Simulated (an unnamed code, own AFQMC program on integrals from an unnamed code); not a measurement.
**Si2H2 (singlet): quantum Monte Carlo beside coupled cluster at scale of all distances = 2.399, cc-pVDZ**

How near does AFQMC come to the top of the ladder for Si2H2 (singlet)?

Method: cc-pVDZ, frozen cores; program: unnamed code, Gaussian basis, and an in-house AFQMC program on its integrals; all values are calculated.

The runs, in order: PBE (unrestricted); r2SCAN (unrestricted); PBE0 (unrestricted); B3LYP (unrestricted); wB97M-V (unrestricted); B2PLYP (unrestricted); CCSD(T) on RHF; UHF; CCSD(T) on UHF; CCSDT(Q) on UHF; Phaseless AFQMC, CISD trial on UHF.

18 further runs of the same task are left out: 18 that didn't finish. Runs told in other sessions of the task aren't counted.

**1. The system**

The geometry derives from a PBE0/def2-TZVP stationary point (not a proven minimum). All distances are scaled together.

4 atoms, charge 0, spin multiplicity 1.

Atoms are counted from 1 here; the program's logs count them from 0.

No contacts short enough for the rule that draws bonds.

**2. PBE (unrestricted)**

Contents of in.yaml:

```yaml
crystal:
  periodic: [false, false, false]
  atoms:
    - {symbol: Si, position_ang: [0.000000, 0.153762, 2.411923]}
    - {symbol: Si, position_ang: [0.000000, -0.011136, -2.626519]}
    - {symbol: H, position_ang: [0.000000, -0.916027, 5.830079]}
    - {symbol: H, position_ang: [0.000000, -3.058128, 0.149460]}
basis:
  gaussian: {orbitals: cc-pVDZ}
magnetization: {spin_polarized: true, initial_magnetization: 0}
hamiltonian: {xc: {name: PBE}}
output: {orbitals: {seedname: orbitals}}
```

Started as:

```console
dft run in.yaml --threads 1 --pin off --events-out ev --progress --plain --max-ram 1382MiB
```

What it wrote (excerpt; [...] marks lines left out):

```text
Functional definition: PBE
  name "PBE"
  cite "Perdew, Burke & Ernzerhof, Phys. Rev. Lett. 77, 3865 (1996) doi:10.1103/PhysRevLett.77.3865"
  parent pbe
[...]
463 factors; integrals over basis functions are off by at most 2.7e-4 eV
[...]
mean field -15767.41923458 eV, -579.4419693301 hartree, gradient 3.4e-6 eV, S^2 2.876541; 18 other end points of the search recorded, 0 dependent functions left out
reference -15767.41928445 eV, -579.4419711629 hartree; 15, 15 occupied and 31, 31 virtual orbitals, 463 factors
Total energy: -15767.41928445 eV, -579.4419711629 hartree
```

Wall time 55 s (1 thread of Intel Xeon Platinum 8175M at 2.50GHz (Skylake/Cascade Lake), shared host).

From the report: ⟨S²⟩ of the determinant 2.877 (pure singlet: 0.00). The determinant of PBE (⟨S²⟩ 2.88) is far from a pure spin state, so its energy mixes those of several spin states; that is harmless only where they are near-degenerate.

**3. r2SCAN (unrestricted)**

Edit in.yaml of step 2 so:

```diff
@@ -10,3 +10,2 @@
 magnetization: {spin_polarized: true, initial_magnetization: 0}
-hamiltonian: {xc: {name: PBE}}
-output: {orbitals: {seedname: orbitals}}
+hamiltonian: {xc: {name: r2SCAN}}
```

Launched as before.

What it wrote (excerpt; [...] marks lines left out):

```text
Functional definition: r2SCAN
  name "r2SCAN"
  cite "Furness, Kaplan, Ning, Perdew & Sun, J. Phys. Chem. Lett. 11, 8208 (2020) doi:10.1021/acs.jpclett.0c02405"
  cite "Furness, Kaplan, Ning, Perdew & Sun, J. Phys. Chem. Lett. 11, 9248 (2020) doi:10.1021/acs.jpclett.0c03077"
  parent r2scan
[...]
463 factors; integrals over basis functions are off by at most 2.7e-4 eV
[...]
mean field -15774.04054078 eV, -579.6852978448 hartree, gradient 1.5e-6 eV, S^2 2.840712; 25 other end points of the search recorded, 0 dependent functions left out
reference -15774.04055682 eV, -579.6852984346 hartree; 15, 15 occupied and 31, 31 virtual orbitals, 463 factors
Total energy: -15774.04055682 eV, -579.6852984346 hartree
```

It took 2 min on 1 thread of Intel Xeon Platinum 8175M at 2.50GHz (Skylake/Cascade Lake), shared host.

From the report: ⟨S²⟩ of the determinant 2.841 (pure singlet: 0.00). The determinant of r2SCAN (⟨S²⟩ 2.84) is far from a pure spin state, so its energy mixes those of several spin states; that is harmless only where they are near-degenerate.

**4. PBE0 (unrestricted)**

Edit in.yaml of step 3 so:

```diff
@@ -10,2 +10,3 @@
 magnetization: {spin_polarized: true, initial_magnetization: 0}
-hamiltonian: {xc: {name: r2SCAN}}
+hamiltonian: {xc: {name: PBE0}}
+output: {orbitals: {seedname: orbitals}}
```

Same command.

What it wrote (excerpt; [...] marks lines left out):

```text
Functional definition: PBE0
  name "PBE0"
  cite "Adamo & Barone, J. Chem. Phys. 110, 6158 (1999) doi:10.1063/1.478522"
  cite "Perdew, Burke & Ernzerhof, Phys. Rev. Lett. 77, 3865 (1996) doi:10.1103/PhysRevLett.77.3865"
  parent pbe
[...]
463 factors; integrals over basis functions are off by at most 2.7e-4 eV
[...]
mean field -15768.99621352 eV, -579.4999222374 hartree, gradient 8.7e-7 eV, S^2 2.936413; 19 other end points of the search recorded, 0 dependent functions left out
reference -15768.99625116 eV, -579.4999236206 hartree; 15, 15 occupied and 31, 31 virtual orbitals, 463 factors
Total energy: -15768.99625116 eV, -579.4999236206 hartree
```

Run time: 78 s. Hardware: 1 thread of Intel Xeon Platinum 8175M at 2.50GHz (Skylake/Cascade Lake), shared host.

From the report: ⟨S²⟩ of the determinant 2.936 (pure singlet: 0.00). The determinant of PBE0 (⟨S²⟩ 2.94) is far from a pure spin state, so its energy mixes those of several spin states; that is harmless only where they are near-degenerate.

**5. B3LYP (unrestricted)**

Edit in.yaml of step 4 so:

```diff
@@ -10,3 +10,2 @@
 magnetization: {spin_polarized: true, initial_magnetization: 0}
-hamiltonian: {xc: {name: PBE0}}
-output: {orbitals: {seedname: orbitals}}
+hamiltonian: {xc: {name: B3LYP}}
```

The command is unchanged.

What it wrote (excerpt; [...] marks lines left out):

```text
Functional definition: B3LYP
  name "B3LYP"
  cite "Stephens, Devlin, Chabalowski & Frisch, J. Phys. Chem. 98, 11623 (1994) doi:10.1021/j100096a001"
  cite "Becke, Phys. Rev. A 38, 3098 (1988) doi:10.1103/PhysRevA.38.3098"
  cite "Lee, Yang & Parr, Phys. Rev. B 37, 785 (1988) doi:10.1103/PhysRevB.37.785"
  cite "Vosko, Wilk & Nusair, Can. J. Phys. 58, 1200 (1980) doi:10.1139/p80-159"
[...]
463 factors; integrals over basis functions are off by at most 2.7e-4 eV
[...]
mean field -15776.81490406 eV, -579.7872538150 hartree, gradient 5.2e-6 eV, S^2 2.828868; 19 other end points of the search recorded, 0 dependent functions left out
reference -15776.81521511 eV, -579.7872652459 hartree; 15, 15 occupied and 31, 31 virtual orbitals, 463 factors
Total energy: -15776.81521511 eV, -579.7872652459 hartree
```

Wall time 55 s (1 thread of Intel Xeon Platinum 8175M at 2.50GHz (Skylake/Cascade Lake), shared host).

From the report: ⟨S²⟩ of the determinant 2.829 (pure singlet: 0.00). The determinant of B3LYP (⟨S²⟩ 2.83) is far from a pure spin state, so its energy mixes those of several spin states; that is harmless only where they are near-degenerate.

**6. wB97M-V (unrestricted)**

Edit in.yaml of step 5 so:

```diff
@@ -10,2 +10,3 @@
 magnetization: {spin_polarized: true, initial_magnetization: 0}
-hamiltonian: {xc: {name: B3LYP}}
+hamiltonian: {xc: {name: wB97M-V}}
+output: {orbitals: {seedname: orbitals}}
```

Launched as before.

What it wrote (excerpt; [...] marks lines left out):

```text
Functional definition: wB97M-V
  name "wB97M-V"
  cite "Mardirossian & Head-Gordon, J. Chem. Phys. 144, 214110 (2016) doi:10.1063/1.4952647"
  cite "Becke, J. Chem. Phys. 107, 8554 (1997) doi:10.1063/1.475007"
  cite "Vydrov & Van Voorhis, J. Chem. Phys. 133, 244103 (2010) doi:10.1063/1.3521275"
  # Of w^i u^j: cxij and so on, Table III.
[...]
  gx(w, u) = 1 - cx + cx01*u + cx10*w
[...]
463 factors; integrals over basis functions are off by at most 2.7e-4 eV
166 factors; integrals over basis functions are off by at most 7.7e-5 eV
[...]
mean field -15774.14119966 eV, -579.6889969906 hartree, gradient 3.8e-6 eV, S^2 2.912575; 16 other end points of the search recorded, 0 dependent functions left out
reference -15774.14124537 eV, -579.6889986705 hartree; 15, 15 occupied and 31, 31 virtual orbitals, 463 factors
Total energy: -15774.14124537 eV, -579.6889986705 hartree
```

Run time: 4.1 min. Hardware: 1 thread of Intel Xeon Platinum 8175M at 2.50GHz (Skylake/Cascade Lake), shared host.

From the report: ⟨S²⟩ of the determinant 2.913 (pure singlet: 0.00). The determinant of wB97M-V (⟨S²⟩ 2.91) is far from a pure spin state, so its energy mixes those of several spin states; that is harmless only where they are near-degenerate.

**7. B2PLYP (unrestricted)**

Edit in.yaml of step 6 so:

```diff
@@ -10,3 +10,3 @@
 magnetization: {spin_polarized: true, initial_magnetization: 0}
-hamiltonian: {xc: {name: wB97M-V}}
-output: {orbitals: {seedname: orbitals}}
+hamiltonian: {xc: {name: B2PLYP}}
+correlation: {electrons: outside_noble_gas}
```

Same command.

What it wrote (excerpt; [...] marks lines left out):

```text
Functional definition: B2PLYP
  name "B2PLYP"
  cite "Grimme, J. Chem. Phys. 124, 034108 (2006) doi:10.1063/1.2148954"
  cite "Becke, Phys. Rev. A 38, 3098 (1988) doi:10.1103/PhysRevA.38.3098"
  cite "Lee, Yang & Parr, Phys. Rev. B 37, 785 (1988) doi:10.1103/PhysRevB.37.785"
[...]
463 factors; integrals over basis functions are off by at most 2.7e-4 eV
[...]
mean field -15768.03578548 eV, -579.4646271578 hartree, gradient 2.5e-10 eV, S^2 2.945846; 21 other end points of the search recorded, 0 dependent functions left out
10 core orbitals not correlated: weight in the atoms' cores, before any rotation towards them, 1.000 or more for the frozen orbitals, at most 0.000 for the correlated occupied ones
reference -15768.03598041 eV, -579.4646343214 hartree; 5, 5 occupied and 31, 31 virtual orbitals, 463 factors
second order -3.21453066 eV of doubles, -0.00000000 eV of singles
Total energy: -15768.90390369 eV, -579.4965299136 hartree
```

It took 1.8 min on 1 thread of Intel Xeon Platinum 8175M at 2.50GHz (Skylake/Cascade Lake), shared host.

From the report: ⟨S²⟩ of the determinant 2.946 (pure singlet: 0.00). The determinant of B2PLYP (⟨S²⟩ 2.95) is far from a pure spin state, so its energy mixes those of several spin states; that is harmless only where they are near-degenerate.

**8. CCSD(T) on RHF**

Edit in.yaml of step 7 so:

```diff
@@ -9,4 +9,3 @@
   gaussian: {orbitals: cc-pVDZ}
-magnetization: {spin_polarized: true, initial_magnetization: 0}
-hamiltonian: {xc: {name: B2PLYP}}
-correlation: {electrons: outside_noble_gas}
+magnetization: {spin_polarized: false}
+correlation: {method: ccsd_t, electrons: outside_noble_gas, hamiltonian_folder: ham}
```

The command is unchanged.

What it wrote (excerpt; [...] marks lines left out):

```text
Functional definition: HF
  name "HF"
  cite "Fock, Z. Phys. 61, 126 (1930) doi:10.1007/BF01340294"
  parent pbe
[...]
463 factors; integrals over basis functions are off by at most 2.7e-4 eV
[...]
mean field -15739.38209984 eV, -578.4116236329 hartree, gradient 5.5e-6 eV, S^2 0.000000; 23 other end points of the search recorded, 0 dependent functions left out; unrestricted orbitals would lower it
[...]
determinant -15739.38209984 eV, -578.4116236329 hartree, with singles and doubles -15748.01836315 eV, -578.7290004554 hartree
[...]
second order -6.27983914 eV of doubles, -0.00000000 eV of singles
cycle   1  -6.17375565 eV  change    -1.8e0 eV  update   2.3e-1
[...]
cycle  36  -10.03846287 eV  change    2.7e-6 eV  update   6.1e-7
perturbative correction -1.21311948 eV, -0.0445813185 hartree
WARN: these amplitudes may be one of several solutions (largest doubles amplitude 0.78, level shift 4.63 eV)
WARN: in the space of 8 natural orbitals, full CI finds another state of this spin 0.592 eV below this run's state, or below the method's energy where it doesn't find this run's state
Total energy: -15750.51588310 eV, -578.8207826208 hartree
```

Run time: 41 s. Hardware: 1 thread of Intel Xeon Platinum 8175M at 2.50GHz (Skylake/Cascade Lake), shared host.

From the report: correlation -11.2516 eV; T1 0.105; largest double amplitude 0.78. The report flags that the cluster equations may have other roots.

This run also writes the integrals to the folder ham.

**9. UHF**

Edit in.yaml of step 8 so:

```diff
@@ -9,3 +9,4 @@
   gaussian: {orbitals: cc-pVDZ}
-magnetization: {spin_polarized: false}
-correlation: {method: ccsd_t, electrons: outside_noble_gas, hamiltonian_folder: ham}
+magnetization: {spin_polarized: true, initial_magnetization: 0}
+hamiltonian: {xc: hf}
+output: {orbitals: {seedname: orbitals}}
```

Launched as before.

What it wrote (excerpt; [...] marks lines left out):

```text
Functional definition: HF
  name "HF"
  cite "Fock, Z. Phys. 61, 126 (1930) doi:10.1007/BF01340294"
  parent pbe
[...]
463 factors; integrals over basis functions are off by at most 2.7e-4 eV
[...]
mean field -15747.23365930 eV, -578.7001631208 hartree, gradient 1.2e-6 eV, S^2 2.992789; 16 other end points of the search recorded, 0 dependent functions left out
reference -15747.23365930 eV, -578.7001631208 hartree; 15, 15 occupied and 31, 31 virtual orbitals, 463 factors
Total energy: -15747.23365930 eV, -578.7001631208 hartree
```

Run time: 12 s. Hardware: 1 thread of Intel Xeon Platinum 8175M at 2.50GHz (Skylake/Cascade Lake), shared host.

From the report: ⟨S²⟩ of the determinant 2.993 (pure singlet: 0.00). The determinant of HF (⟨S²⟩ 2.99) is far from a pure spin state, so its energy mixes those of several spin states; that is harmless only where they are near-degenerate.

**10. CCSD(T) on UHF**

Edit in.yaml of step 9 so:

```diff
@@ -10,3 +10,2 @@
 magnetization: {spin_polarized: true, initial_magnetization: 0}
-hamiltonian: {xc: hf}
-output: {orbitals: {seedname: orbitals}}
+correlation: {method: ccsd_t, electrons: outside_noble_gas, hamiltonian_folder: ham}
```

Launched as before.

What it wrote (excerpt; [...] marks lines left out):

```text
Functional definition: HF
  name "HF"
  cite "Fock, Z. Phys. 61, 126 (1930) doi:10.1007/BF01340294"
  parent pbe
[...]
463 factors; integrals over basis functions are off by at most 2.7e-4 eV
[...]
mean field -15747.23365930 eV, -578.7001631208 hartree, gradient 5.4e-10 eV, S^2 2.992789; 52 other end points of the search recorded, 0 dependent functions left out
determinant -15747.23365930 eV, -578.7001631208 hartree, with singles and doubles -15750.74362143 eV, -578.8291518502 hartree
[...]
reference -15747.23365930 eV, -578.7001631208 hartree; 5, 5 occupied and 31, 31 virtual orbitals, 463 factors
second order -2.46801049 eV of doubles, -0.00000000 eV of singles
cycle   1  -3.51292754 eV  change    2.4e-7 eV  update   9.2e-6
perturbative correction -0.05825448 eV, -0.0021408125 hartree
WARN: the results are in doubt because among natural orbitals the method converges to other amplitudes
Total energy: -15750.80484131 eV, -578.8314016392 hartree
In doubt: among natural orbitals the method converges to other amplitudes
```

Run time: 100 s. Hardware: 1 thread of Intel Xeon Platinum 8175M at 2.50GHz (Skylake/Cascade Lake), shared host.

From the report: ⟨S²⟩ of the determinant 2.993 (pure singlet: 0.00); correlation -3.5712 eV; T1 0.014; largest double amplitude 0.10. The determinant of CCSD(T) (⟨S²⟩ 2.99) is far from a pure spin state, so its energy mixes those of several spin states; high orders of coupled cluster remove much of that, low ones don't. The program marks this result as in doubt; its last lines say why.

This run also writes the integrals to the folder ham.

(Continued in part 2 of 3.)
